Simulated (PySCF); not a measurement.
# BH: a composite coupled-cluster curve

What constants does extrapolated CCSD(T) give for BH, and what does each step add?

Computed with PySCF 2.14.0. Level: CCSD(T) on RHF, no relativity in the base curves; scalar relativity is added as a correction.

## (1) Set-up

- molecule: BH
- state: singlet, unpaired electrons none
- smaller basis: B aug-cc-pVTZ, H aug-cc-pVTZ
- larger basis: B aug-cc-pVQZ, H aug-cc-pVQZ
- frozen core orbitals: 1
- extrapolation: correlation as n⁻³ (n = 3, 4), Hartree–Fock as (n+1)·exp(−9√n)
- corrections: core–valence correlation, scalar relativity
- distances (Å): 1.0975, 1.1474, 1.1973, 1.2472, 1.2971, 1.3594, 1.4218
- masses (u): 11.0093, 1.0078
- dissociation limit: B + H

Command:

```
> OMP_NUM_THREADS=4 python comp.py task.json out
```

## (2) Coupled cluster at each distance

**Question.** What will these runs give? Wanted: for each run, Re; ωe; ωexe; αe; De.

**Answer**, as computed:

```tsv
level	Re (Å)	ωe (cm⁻¹)	ωexe (cm⁻¹)	αe (cm⁻¹)	De (eV)
CCSD(T)/aug-cc-pVTZ(-PP)	1.2354	2348.8	49.1	0.422	3.625
CCSD(T)/aug-cc-pVQZ(-PP)	1.2333	2357.9	49.0	0.420	3.658
HF/CBS	1.2199	2488.8	43.2	0.376	2.681
MP2/CBS	1.2241	2439.5	44.6	0.390	3.562
CCSD/CBS	1.2315	2373.2	48.0	0.413	3.658
CCSD(T)/CBS	1.2326	2362.4	48.8	0.418	3.679
CCSD(T)/CBS+CV	1.2299	2371.8	49.0	0.419	3.687
CCSD(T)/CBS+CV+SR	1.2299	2371.2	49.0	0.420	3.687
```

Differences from the measured constants:

```tsv
level	Re (mÅ)	ωe (%)
CCSD(T)/aug-cc-pVTZ(-PP)	+3	-0.8
CCSD(T)/aug-cc-pVQZ(-PP)	+1	-0.4
HF/CBS	-12	+5.1
MP2/CBS	-8	+3.1
CCSD/CBS	-1	+0.3
CCSD(T)/CBS	0	-0.2
CCSD(T)/CBS+CV	-3	+0.2
CCSD(T)/CBS+CV+SR	-3	+0.2
```

What this shows: The last step gives Re = 1.2299 Å, ωe = 2371.2 cm⁻¹ and De = 3.687 eV; the smaller basis alone is off from it by +5.5 mÅ and -0.06 eV. Near the minimum the mean field binds by 2.67 eV and correlation adds 1.00 eV of binding. Measured (Huber and Herzberg, Constants of Diatomic Molecules, 1979): Re = 1.2324 Å, ωe = 2366.9 cm⁻¹, so the last step misses by -2.5 mÅ and +4.3 cm⁻¹. T1 is 0.014. Spin–orbit coupling and excitations beyond (T) are left out.

**Sources of the measured values.**

From Huber and Herzberg, Constants of Diatomic Molecules, 1979, for the gas: bond length Re 1.2324 Å; harmonic wavenumber ωe 2366.9 cm⁻¹.
